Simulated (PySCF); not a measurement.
# hydrogen boron sulfide (BHS): NMR shifts and electronic excitations in gas and solvents

Aim: compute the NMR shifts and electronic excitations of hydrogen boron sulfide (BHS) (`B=S`), and see what a dielectric continuum does where one was used.

The runs use PySCF 2.14.0, with density-fitted response routines of our own; the level of theory stands in each step. All values are computed, except where a source is named. Atoms count from 0, in the outputs and in this text.

**Experimental background.**

NIST CCCBDB Release 22 (SRD 101), experimental dipoles reports, for the gas: dipole moment 1.298 D.

How close the calculation comes is told below.

### 1 Starting geometry

3 atoms, charge 0, multiplicity 1; geometry from: GFN2-xTB. The atoms were then displaced at random by about 0.01 Å, so the start is not that level's minimum.

Bonds of the start (Å): B0–S1 1.56, B0–H2 1.19.

### 2 Relaxing the molecule at PBE0-D3(BJ)/def2-TZVP

What the job is given:

```
{"job": {"xc": "PBE0", "basis": "def2-TZVP", "d3": "d3bj", "grid": 2, "shake": 0.01, "kind": "geom"}, "charge": 0, "multiplicity": 1}
B     -0.122570     0.070550     0.000710
S      1.418330    -0.189960    -0.013240
H     -1.289750     0.296370    -0.006650
```

Command:

```
$ OMP_NUM_THREADS=1 python probes_run.py task.json out
```

One launch serves the whole session: the jobs run in the order shown.

Standard output:

```text
step   0  E = -423.49087062  max force = 0.041637
step   1  E = -423.49200681  max force = 0.002892
step   2  E = -423.49210003  max force = 0.001449
step   3  E = -423.49213278  max force = 0.000136
step   4  E = -423.49213279  max force = 0.000011
optimisation converged
```

Wall time 4.1 s (1 thread of Arm Neoverse V2, shared host); peak memory 0.31 GiB.

Relaxation path:

```
step  energy from step 0 (eV)  largest force component (eV/Å)
   0                   0.0000                          2.1411
   1                  -0.0309                          0.1487
   2                  -0.0335                          0.0745
   3                  -0.0343                          0.0070
   4                  -0.0343                          0.0006
```

Distances of close pairs at the start and the end, largest changes first:

```
 bond  before (Å)  after (Å)  change (Å)
B0–S1       1.563      1.598      +0.035
B0–H2       1.189      1.175      -0.014
```

The final coordinates are the input of the step that follows.

```
                         at the end point           value
  point group (found at 0.08 Å tolerance)           Cinfv
rotational constants (GHz, main isotopes)  19.137, 19.137
                        dipole moment (D)            1.42
```

### 3 Nuclear shieldings: PBE0/pcSseg-2

What the job is given:

```
{"job": {"kind": "nmr", "xc": "PBE0", "basis": "pcSseg-2"}, "charge": 0, "multiplicity": 1}
B     -0.191356     0.009696    -0.037171
S      1.393437    -0.186111    -0.092822
H     -1.356677     0.153709     0.003729
```

Method: GIAO PBE0/pcSseg-2 NMR shielding, non-relativistic, gas phase.

Standard output:

```text
coarse grid: 3336 points
cycle   1  E = -423.4738647856  dE =  8.884e-02  |g| = 2.251e-01  |ddm| = 1.269e+00
cycle   2  E = -423.4490355331  dE =  2.483e-02  |g| = 3.647e-01  |ddm| = 4.575e-01
cycle   3  E = -423.4894690041  dE = -4.043e-02  |g| = 7.797e-02  |ddm| = 3.035e-01
cycle   4  E = -423.4910466425  dE = -1.578e-03  |g| = 2.191e-02  |ddm| = 7.354e-02
cycle   5  E = -423.4911933416  dE = -1.467e-04  |g| = 1.084e-03  |ddm| = 1.858e-02
cycle   6  E = -423.4911936352  dE = -2.936e-07  |g| = 5.880e-05  |ddm| = 1.161e-03
final grid: 28328 points
cycle   7  E = -423.4984370193  dE = -1.272e-05  |g| = 5.491e-03  |ddm| = 1.401e-02
cycle   8  E = -423.4984119440  dE =  2.508e-05  |g| = 1.041e-02  |ddm| = 1.115e-02
cycle   9  E = -423.4984451997  dE = -3.326e-05  |g| = 5.739e-04  |ddm| = 8.049e-03
cycle  10  E = -423.4984452995  dE = -9.982e-08  |g| = 5.841e-05  |ddm| = 4.812e-04
cycle  11  E = -423.4984453003  dE = -7.618e-10  |g| = 2.180e-05  |ddm| = 6.291e-05
converged SCF energy = -423.4984453003

GIAO shielding tensors (ppm)
atom      isotropic    diamagn.    paramagn.     s11        s22        s33       span
  0 B       48.416     202.034    -153.618    -36.202    -36.201    217.651    253.853
  1 S      476.190    1059.833    -583.643    184.919    184.924   1058.726    873.807
  2 H       29.134      29.081       0.053     25.143     25.143     37.117     11.974
```

It took 2.6 s on 1 thread of Arm Neoverse V2, shared host; peak memory 0.34 GiB.

Shifts follow as δ = σ(reference) − σ, with reference shieldings (ppm) from runs at the same level and on the same kind of geometry: 1H TMS 31.52, 11B BF3·OEt2 98.7, 33S CS2 513. The references are single molecules in the gas phase.

```
atoms                      environment  σ (ppm)  δ (ppm)
   H2  hydrogen on a boron bonded to S    29.13     2.39
   B0             boron bonded to S, H     48.4     50.3
   S1               sulfur bonded to B      476       37
```

Charges from the same density, by scheme (e):

```
atoms  Mulliken    IAO  Hirshfeld  ESP fit
   B0      0.15  -0.07       0.13    -0.02
   S1     -0.16   0.02      -0.13    -0.10
```

Mayer bond orders: B0–S1 2.49.

Orbitals, density, ELF and potential are computed afterwards from the orbital file.

Frontier orbitals at PBE0/pcSseg-2, with the share of their density that lies nearest to each atom:

```
orbital  energy (eV)                    lies on
   HOMO        -8.56           S1 72 %; B0 27 %
   LUMO        -1.23  B0 50 %; S1 30 %; H2 19 %
```

ELF in a plane through or near 3 of the atoms.

Ten even steps from ' ' (0.00) to '@' (1.00):
```
                                                        
                                                        
                            ..::::::::::::..            
                        ....--====++++++==--::          
                ..........::==++++++******++--..        
            ..==****++------++****##########++--..      
          ..++%%@@@@%%##++==########%%%%%%%%##++::      
          --%%@@@@@@@@@@++::##%%%%**++##%%%%%%**--..    
          **@@@@@@@@@@@@--..==%%**..--..++%%%%**==..    
        ..##@@@@@@@@@@@@..%%--%%++--####::%%%%##==..    
        ..##@@@@@@@@@@@@..%%--%%==--%%##--%%%%##==..    
          **@@@@@@@@@@@@==..==%%##..--::++@@%%##==..    
          --%%@@@@@@@@@@**--##%%%%**++**%%%%%%**--      
          ..++%%@@@@%%##++==########%%%%%%%%##++::      
            ..==****++==----++****##########++--..      
                ..........::==++++++******++--..        
                        ....--====++++++++--::          
                            ..::::::::::::..            
                                                        
                                                        
```
The map spans 8.1 Å across and 5.2 Å up, centred on the molecule. Atoms in the plane (x, y in Å): B0 (-0.1, 0.0), S1 (1.5, 0.0), H2 (-1.3, 0.0).

On the surface of density 0.002 e/bohr³ the electrostatic potential runs, from the 1st to the 99th percentile, from -0.30 V near S1 to 1.12 V near H2.

### 4 Nuclear shieldings: KT3/pcSseg-2

What the job is given:

```
{"job": {"kind": "nmr", "xc": "KT3", "basis": "pcSseg-2", "pop": false}, "charge": 0, "multiplicity": 1}
B     -0.191356     0.009696    -0.037171
S      1.393437    -0.186111    -0.092822
H     -1.356677     0.153709     0.003729
```

Level: GIAO KT3/pcSseg-2 NMR shielding, non-relativistic, gas phase.

Standard output:

```text
coarse grid: 3336 points
cycle   1  E = -426.9384288819  dE =  9.279e-02  |g| = 3.005e-01  |ddm| = 1.290e+00
cycle   2  E = -426.9078250989  dE =  3.060e-02  |g| = 4.313e-01  |ddm| = 5.856e-01
cycle   3  E = -426.9491230953  dE = -4.130e-02  |g| = 2.017e-01  |ddm| = 4.330e-01
cycle   4  E = -426.9635097793  dE = -1.439e-02  |g| = 1.537e-02  |ddm| = 1.717e-01
cycle   5  E = -426.9635794124  dE = -6.963e-05  |g| = 3.348e-03  |ddm| = 1.577e-02
cycle   6  E = -426.9635842617  dE = -4.849e-06  |g| = 2.729e-04  |ddm| = 3.187e-03
final grid: 28328 points
cycle   7  E = -426.9860788930  dE = -8.257e-05  |g| = 6.205e-03  |ddm| = 3.068e-02
cycle   8  E = -426.9860733176  dE =  5.575e-06  |g| = 4.764e-03  |ddm| = 4.948e-03
cycle   9  E = -426.9860665881  dE =  6.730e-06  |g| = 6.583e-03  |ddm| = 8.470e-03
cycle  10  E = -426.9860810684  dE = -1.448e-05  |g| = 1.704e-04  |ddm| = 4.945e-03
cycle  11  E = -426.9860810749  dE = -6.555e-09  |g| = 7.959e-05  |ddm| = 2.330e-04
cycle  12  E = -426.9860810768  dE = -1.908e-09  |g| = 7.981e-06  |ddm| = 7.133e-05
cycle  13  E = -426.9860810769  dE = -1.683e-11  |g| = 1.032e-06  |ddm| = 8.848e-06
converged SCF energy = -426.9860810769

GIAO shielding tensors (ppm)
atom      isotropic    diamagn.    paramagn.     s11        s22        s33       span
  0 B       56.494     202.457    -145.963    -24.376    -24.376    218.235    242.611
  1 S      523.382    1061.829    -538.448    254.606    254.609   1060.930    806.323
  2 H       29.238      29.572      -0.334     25.139     25.139     37.436     12.297
```

Run time: 1.8 s. Hardware: 1 thread of Arm Neoverse V2, shared host; peak memory 0.34 GiB.

Key values: δ B0 41.8, S1 12, H2 2.39 ppm.

### 5 NMR shieldings: wB97X-D/pcSseg-2

What the job is given:

```
{"job": {"kind": "nmr", "xc": "wB97X-D", "basis": "pcSseg-2", "pop": false}, "charge": 0, "multiplicity": 1}
B     -0.191356     0.009696    -0.037171
S      1.393437    -0.186111    -0.092822
H     -1.356677     0.153709     0.003729
```

Method: GIAO wB97X-D/pcSseg-2 NMR shielding, non-relativistic, gas phase.

Standard output:

```text
coarse grid: 3336 points
cycle   1  E = -423.6164219439  dE =  9.659e-02  |g| = 3.183e-01  |ddm| = 1.213e+00
cycle   2  E = -423.6042155751  dE =  1.221e-02  |g| = 4.412e-01  |ddm| = 5.955e-01
cycle   3  E = -423.6585944445  dE = -5.438e-02  |g| = 2.830e-02  |ddm| = 3.115e-01
cycle   4  E = -423.6588593521  dE = -2.649e-04  |g| = 7.337e-03  |ddm| = 3.343e-02
cycle   5  E = -423.6588840725  dE = -2.472e-05  |g| = 2.737e-03  |ddm| = 1.423e-02
cycle   6  E = -423.6588861509  dE = -2.078e-06  |g| = 5.502e-04  |ddm| = 2.328e-03
final grid: 28328 points
cycle   7  E = -423.6653553557  dE = -3.738e-05  |g| = 2.760e-03  |ddm| = 1.792e-02
cycle   8  E = -423.6653562818  dE = -9.261e-07  |g| = 1.134e-03  |ddm| = 2.723e-03
cycle   9  E = -423.6653565407  dE = -2.589e-07  |g| = 6.056e-04  |ddm| = 1.065e-03
cycle  10  E = -423.6653566375  dE = -9.671e-08  |g| = 1.367e-04  |ddm| = 5.583e-04
cycle  11  E = -423.6653566450  dE = -7.498e-09  |g| = 3.716e-05  |ddm| = 1.882e-04
cycle  12  E = -423.6653566457  dE = -7.246e-10  |g| = 7.603e-06  |ddm| = 7.694e-05
converged SCF energy = -423.6653566457

GIAO shielding tensors (ppm)
atom      isotropic    diamagn.    paramagn.     s11        s22        s33       span
  0 B       48.030     202.844    -154.814    -36.667    -36.644    217.402    254.069
  1 S      480.606    1060.077    -579.471    191.310    191.464   1059.044    867.734
  2 H       29.227      29.022       0.205     25.270     25.271     37.140     11.870
```

Wall time 1.5 s (1 thread of Arm Neoverse V2, shared host); peak memory 0.34 GiB.

In short: δ B0 51.6, S1 30, H2 2.41 ppm.

### 6 Nuclear shieldings: B97-2/pcSseg-2

What the job is given:

```
{"job": {"kind": "nmr", "xc": "B97-2", "basis": "pcSseg-2", "pop": false}, "charge": 0, "multiplicity": 1}
B     -0.191356     0.009696    -0.037171
S      1.393437    -0.186111    -0.092822
H     -1.356677     0.153709     0.003729
```

Level: GIAO B97-2/pcSseg-2 NMR shielding, non-relativistic, gas phase.

Standard output:

```text
coarse grid: 3336 points
cycle   1  E = -423.6711822570  dE =  8.951e-02  |g| = 2.403e-01  |ddm| = 1.271e+00
cycle   2  E = -423.6376348545  dE =  3.355e-02  |g| = 4.102e-01  |ddm| = 5.059e-01
cycle   3  E = -423.6883074396  dE = -5.067e-02  |g| = 8.928e-02  |ddm| = 3.407e-01
cycle   4  E = -423.6905531153  dE = -2.246e-03  |g| = 2.082e-02  |ddm| = 8.471e-02
cycle   5  E = -423.6906899947  dE = -1.369e-04  |g| = 9.563e-04  |ddm| = 1.758e-02
cycle   6  E = -423.6906902281  dE = -2.334e-07  |g| = 8.280e-05  |ddm| = 9.494e-04
final grid: 28328 points
cycle   7  E = -423.6977414519  dE = -2.057e-05  |g| = 3.752e-03  |ddm| = 1.397e-02
cycle   8  E = -423.6977305068  dE =  1.095e-05  |g| = 6.605e-03  |ddm| = 7.282e-03
cycle   9  E = -423.6977450264  dE = -1.452e-05  |g| = 8.743e-04  |ddm| = 5.532e-03
cycle  10  E = -423.6977451714  dE = -1.451e-07  |g| = 9.532e-05  |ddm| = 6.037e-04
cycle  11  E = -423.6977451735  dE = -2.084e-09  |g| = 2.413e-05  |ddm| = 9.572e-05
cycle  12  E = -423.6977451737  dE = -1.501e-10  |g| = 1.688e-06  |ddm| = 1.879e-05
converged SCF energy = -423.6977451737

GIAO shielding tensors (ppm)
atom      isotropic    diamagn.    paramagn.     s11        s22        s33       span
  0 B       51.570     202.148    -150.578    -31.407    -31.407    217.524    248.931
  1 S      495.081    1060.342    -565.260    212.963    212.967   1059.314    846.351
  2 H       29.260      29.237       0.023     25.270     25.270     37.240     11.970
```

It took 1.1 s on 1 thread of Arm Neoverse V2, shared host; peak memory 0.34 GiB.

This run: δ B0 48.2, S1 22, H2 2.38 ppm.

### 7 Shielding tensors: WP04/pcSseg-2 in chloroform

What the job is given:

```
{"job": {"kind": "nmr", "xc": "WP04", "basis": "pcSseg-2", "pop": false, "solvent": "chloroform"}, "charge": 0, "multiplicity": 1}
B     -0.191356     0.009696    -0.037171
S      1.393437    -0.186111    -0.092822
H     -1.356677     0.153709     0.003729
```

Method: GIAO WP04/pcSseg-2 NMR shielding, non-relativistic, IEF-PCM chloroform.

Standard output:

```text
coarse grid: 3336 points
cycle   1  E = -428.2323403394  dE =  7.850e-02  |g| = 3.783e-01  |ddm| = 1.306e+00
cycle   2  E = -428.1935631372  dE =  3.878e-02  |g| = 5.197e-01  |ddm| = 6.971e-01
cycle   3  E = -428.2576854713  dE = -6.412e-02  |g| = 1.550e-01  |ddm| = 4.597e-01
cycle   4  E = -428.2658390025  dE = -8.154e-03  |g| = 9.787e-03  |ddm| = 1.262e-01
cycle   5  E = -428.2658607931  dE = -2.179e-05  |g| = 2.746e-03  |ddm| = 7.837e-03
cycle   6  E = -428.2658633852  dE = -2.592e-06  |g| = 2.102e-04  |ddm| = 2.084e-03
final grid: 28328 points
cycle   7  E = -428.2743623525  dE = -2.409e-05  |g| = 2.141e-03  |ddm| = 1.315e-02
cycle   8  E = -428.2743590132  dE =  3.339e-06  |g| = 3.832e-03  |ddm| = 4.122e-03
cycle   9  E = -428.2743636151  dE = -4.602e-06  |g| = 4.249e-04  |ddm| = 3.130e-03
cycle  10  E = -428.2743636693  dE = -5.422e-08  |g| = 1.039e-04  |ddm| = 4.204e-04
cycle  11  E = -428.2743636719  dE = -2.574e-09  |g| = 2.855e-05  |ddm| = 1.014e-04
cycle  12  E = -428.2743636721  dE = -1.924e-10  |g| = 2.452e-06  |ddm| = 2.114e-05
converged SCF energy = -428.2743636721

GIAO shielding tensors (ppm)
atom      isotropic    diamagn.    paramagn.     s11        s22        s33       span
  0 B       41.320     202.623    -161.304    -46.807    -46.806    217.572    264.379
  1 S      510.674    1063.461    -552.787    234.545    234.548   1062.928    828.383
  2 H       29.680      29.368       0.312     25.846     25.846     37.347     11.502
```

Wall time 1.2 s (1 thread of Arm Neoverse V2, shared host); peak memory 0.34 GiB.

Key values: δ B0 52.9, S1 -31, H2 2.19 ppm.

### 8 Shielding tensors: wB97X-D/pcSseg-2 in chloroform

What the job is given:

```
{"job": {"kind": "nmr", "xc": "wB97X-D", "basis": "pcSseg-2", "pop": false, "solvent": "chloroform"}, "charge": 0, "multiplicity": 1}
B     -0.191356     0.009696    -0.037171
S      1.393437    -0.186111    -0.092822
H     -1.356677     0.153709     0.003729
```

With the program's defaults for keys left out, this is: GIAO wB97X-D/pcSseg-2 NMR shielding, non-relativistic, IEF-PCM chloroform.

Standard output:

```text
coarse grid: 3336 points
cycle   1  E = -423.6255580905  dE =  8.753e-02  |g| = 2.910e-01  |ddm| = 1.213e+00
cycle   2  E = -423.6307013941  dE = -5.143e-03  |g| = 3.347e-01  |ddm| = 5.099e-01
cycle   3  E = -423.6601523672  dE = -2.945e-02  |g| = 2.487e-02  |ddm| = 2.422e-01
cycle   4  E = -423.6603534579  dE = -2.011e-04  |g| = 6.678e-03  |ddm| = 2.827e-02
cycle   5  E = -423.6603768982  dE = -2.344e-05  |g| = 2.107e-03  |ddm| = 1.245e-02
cycle   6  E = -423.6603782959  dE = -1.398e-06  |g| = 6.533e-04  |ddm| = 2.172e-03
final grid: 28328 points
cycle   7  E = -423.6668144842  dE = -3.740e-05  |g| = 2.720e-03  |ddm| = 1.710e-02
cycle   8  E = -423.6668155129  dE = -1.029e-06  |g| = 9.409e-04  |ddm| = 2.235e-03
cycle   9  E = -423.6668156637  dE = -1.508e-07  |g| = 2.492e-04  |ddm| = 6.894e-04
cycle  10  E = -423.6668156869  dE = -2.325e-08  |g| = 1.180e-04  |ddm| = 4.082e-04
cycle  11  E = -423.6668156920  dE = -5.056e-09  |g| = 4.044e-05  |ddm| = 1.174e-04
cycle  12  E = -423.6668156928  dE = -8.001e-10  |g| = 7.955e-06  |ddm| = 8.517e-05
converged SCF energy = -423.6668156928

GIAO shielding tensors (ppm)
atom      isotropic    diamagn.    paramagn.     s11        s22        s33       span
  0 B       46.093     202.679    -156.586    -39.471    -39.446    217.198    256.669
  1 S      498.495    1060.359    -561.864    218.020    218.174   1059.290    841.270
  2 H       28.934      28.544       0.391     24.960     24.961     36.883     11.924
```

Wall time 1.5 s (1 thread of Arm Neoverse V2, shared host); peak memory 0.34 GiB.

In short: δ B0 53.9, S1 12, H2 2.68 ppm.

### 9 TDDFT and polarisability: PBE0/aug-cc-pVTZ

What the job is given:

```
{"job": {"kind": "uv", "xc": "PBE0", "basis": "aug-cc-pVTZ", "ip": false, "dynamic": true}, "charge": 0, "multiplicity": 1}
B     -0.191356     0.009696    -0.037171
S      1.393437    -0.186111    -0.092822
H     -1.356677     0.153709     0.003729
```

With the program's defaults for keys left out, this is: TDDFT PBE0/aug-cc-pVTZ, vertical, gas phase, core orbitals frozen in the response.

Standard output:

```text
coarse grid: 3336 points
cycle   1  E = -423.4717068184  dE =  9.590e-02  |g| = 2.184e-01  |ddm| = 3.434e+00
cycle   2  E = -423.4458666684  dE =  2.584e-02  |g| = 3.660e-01  |ddm| = 9.017e-01
cycle   3  E = -423.4874757418  dE = -4.161e-02  |g| = 6.865e-02  |ddm| = 5.634e-01
cycle   4  E = -423.4889215624  dE = -1.446e-03  |g| = 1.929e-02  |ddm| = 1.312e-01
cycle   5  E = -423.4890466556  dE = -1.251e-04  |g| = 6.194e-04  |ddm| = 2.992e-02
cycle   6  E = -423.4890468044  dE = -1.488e-07  |g| = 4.446e-05  |ddm| = 1.850e-03
final grid: 28328 points
cycle   7  E = -423.4958880578  dE = -4.370e-06  |g| = 6.315e-03  |ddm| = 8.906e-02
cycle   8  E = -423.4958543689  dE =  3.369e-05  |g| = 1.179e-02  |ddm| = 2.586e-02
cycle   9  E = -423.4958990675  dE = -4.470e-05  |g| = 7.320e-04  |ddm| = 1.784e-02
cycle  10  E = -423.4958992557  dE = -1.882e-07  |g| = 8.051e-05  |ddm| = 1.112e-03
cycle  11  E = -423.4958992577  dE = -1.997e-09  |g| = 1.435e-05  |ddm| = 1.604e-04
cycle  12  E = -423.4958992577  dE = -6.622e-11  |g| = 1.442e-06  |ddm| = 2.521e-05
converged SCF energy = -423.4958992577

Static polarisability (au): isotropic 34.231, principal 28.895 28.896 44.902

Singlet excitations
state   eV       nm        f      main configurations
  1   5.2928    234.3   0.00000   H->L+1 0.29, H-1->L 0.29, H->L 0.20
  2   5.5066    225.2   0.00000   H-1->L 0.30, H->L+1 0.30, H-1->L+1 0.19
  3   5.5066    225.2   0.00000   H->L 0.30, H-1->L+1 0.30, H->L+1 0.19
  4   7.6556    162.0   0.12094   H->L+2 0.91
  5   7.6556    162.0   0.12094   H-1->L+2 0.91
  6   7.8220    158.5   0.46710   H->L 0.26, H-1->L+1 0.26, H-1->L 0.18
  7   7.8279    158.4   0.00433   H-2->L 0.70, H-2->L+1 0.26
  8   7.8279    158.4   0.00434   H-2->L+1 0.70, H-2->L 0.26
  9   8.1182    152.7   0.00075   H-1->L+3 0.84
 10   8.1182    152.7   0.00075   H->L+3 0.84

Triplet excitations (Tamm-Dancoff, eV): 4.2599 4.6528 4.6528 5.3062
```

It took 2.6 s on 1 thread of Arm Neoverse V2, shared host; peak memory 0.36 GiB.

Frontier orbitals and where they lie:

```
orbital      eV                      atoms
 HOMO−3  -13.57  H2 42 %, B0 40 %, S1 18 %
 HOMO−2  -10.77   S1 65 %, B0 27 %, H2 8 %
 HOMO−1   -8.55           S1 58 %, B0 39 %
   HOMO   -8.55           S1 58 %, B0 39 %
   LUMO   -1.24  B0 51 %, S1 35 %, H2 14 %
 LUMO+1   -1.24  B0 51 %, S1 35 %, H2 14 %
 LUMO+2    0.19   H2 59 %, B0 32 %, S1 9 %
```

With each of the 10 states as a Gaussian band of 0.4 eV half-width at 1/e, the curve within the window shown has maxima at 159 nm (ε 28,000) L/(mol cm). Beyond the last state computed it falls off for lack of states. The curve at chosen wavelengths:

(nm, ε (L/mol/cm)): (147, 2384), (152, 12466), (156, 23924), (161, 26951), (166, 15992), (170, 7171), (175, 1758), (179, 433), (184, 56), (189, 6), (193, 1), (198, 0), (203, 0), (207, 0), (212, 0), (217, 0), (221, 0), (226, 0), (231, 0), (235, 0), (240, 0), (244, 0), (249, 0), (254, 0), (258, 0), (263, 0)

Leading natural transition orbitals of singlet state 6: the hole lies on S1 71 %; B0 27 %; the particle on H2 36 %; B0 36 %; S1 28 %.

Leading natural transition orbitals of singlet state 1: the hole lies on S1 71 %; B0 27 %; the particle on B0 51 %; S1 32 %; H2 17 %.

Ground-state properties from the same run:

```
           property  computed  measured
  dipole moment (D)      1.46      1.30
polarisability (Å³)      5.07         –
 HOMO–LUMO gap (eV)      7.31         –
      −ε(HOMO) (eV)      8.55         –
C6 with itself (au)       389         –
```

Measured: gas; NIST CCCBDB Release 22 (SRD 101), experimental dipoles.

[end of part 1 of 2]
